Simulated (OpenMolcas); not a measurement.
# CHFO (formyl fluoride) at HF/def2-TZVP

Wanted: energy and forces of CHFO (formyl fluoride). 

Program for the calculation: OpenMolcas 26.06.

8 further runs of the same task are left out: 8 set aside as unsound or not needed.

**Experimental background.**

From NIST CCCBDB, for the gas: dipole moment 2.02 D.

The runs below are set against these values where they give the same quantity.

### 1 The molecule

CHFO has 4 atoms, charge 0, and is taken as a singlet. SMILES: `O=CF`. Geometry: relaxed at PBE0-D4/def2-TZVP.

Bond lengths: O1–C2 1.174 Å, C2–F3 1.336 Å, C2–H4 1.097 Å. Angles: O1–C2–F3 122.9°, O1–C2–H4 127.8°, F3–C2–H4 109.3°.

### 2 Energy and gradient at HF/def2-TZVP

job.input

```
&gateway
baslib=$CurrDir
coord
4
angstrom
O       -0.889340       0.201180       0.827740
C       -0.046400       0.067520       0.021620
F        0.585200      -1.091810      -0.181820
H        0.350540       0.823120      -0.667550
basis=def2-TZVP
group=NoSym
&seward
&scf
thresholds=1e-11 1e-08 1e-08 1e-07
prorbitals=0
&alaska
```

The basis set def2-TZVP is read from a file made from the Basis Set Exchange's data (not shown).

The run is started by

```
export MOLCAS_MEM=1860
pymolcas job.input > job.log
```

Output:

```text
--- Start Module: gateway ---
[...]
--- Stop Module: gateway /rc=_RC_ALL_IS_WELL_ ---
[...]
      Basis functions           99
[...]
--- Start Module: scf ---
[...]
       Convergence after  17 Iterations
[...]
::    Total SCF energy                               -212.8435517797
[...]
      Total spin, S                                     0.0000000000
[...]
      Total electronic charge=   24.000000
      Total            charge=   -0.000000
[...]
      Dipole Moment (debye):
      Origin of the operator (angstrom)=   -0.0690   -0.3309    0.1952
                   X=  1.2497E+00               Y=  1.2079E+00               Z= -1.7269E+00           Total=  2.4502E+00
      Quadrupole Moment (debye*angstrom):
[...]
--- Stop Module: scf /rc=_RC_ALL_IS_WELL_ ---
[...]
--- Start Module: alaska ---
[...]
 *              Molecular gradients               *
 **************************************************
  Irreducible representation: a
 ------------------------------------------------------------------------------------------
                              X                       Y                       Z
 ------------------------------------------------------------------------------------------
  O1               -3.07342812453406E-02    5.98105504526636E-03    2.89726047230889E-02
  C2                1.29479682496543E-02    8.62855331803214E-03   -1.64213071892139E-02
  F3                1.31646591270060E-02   -2.14659939599393E-02   -5.26105107037766E-03
  H4                4.62165386860458E-03    6.85638559664969E-03   -7.29024646348408E-03
 ------------------------------------------------------------------------------------------
--- Stop Module: alaska /rc=_RC_ALL_IS_WELL_ ---
[...]
```

Wall time 13 s (1 thread of Arm Neoverse V1, shared host); peak memory 0.55 GiB.

### 3 Results

At HF/def2-TZVP:

```
                quantity          value
            total energy  -212.84355 Eh
           dipole moment         2.45 D
             HOMO energy      -13.96 eV
             LUMO energy        3.50 eV
           HOMO–LUMO gap       17.47 eV
largest force on an atom     2.194 eV/Å
```

What this shows: Mulliken charges run from -0.35 on O1 to +0.46 on C2; they depend strongly on the basis. The largest force is 2.19 eV/Å: the shape isn't a stationary point for this species at this level. The measured dipole moment is 2.02 D (NIST CCCBDB); the computed value is 0.43 D (21 %) too high.
